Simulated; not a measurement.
With the unnamed program at the PBE level (PAW), Li in the bcc (W type) structure (Im-3m) relaxes to a = 3.435 Å.

Electronic character: metallic (no gap).

Measured, for comparison: a (Å) 3.449 [static lattice; 0 K; as given in Gábor I. Csonka, John P. Perdew, Adrienn Ruzsinszky et al., Physical Review B (2009), arXiv:0903.4037] against 3.435. The calculation is for a static lattice.

The PBE relaxation kept the symmetry of its start.

Potentials: the later of the program's two PAW sets.
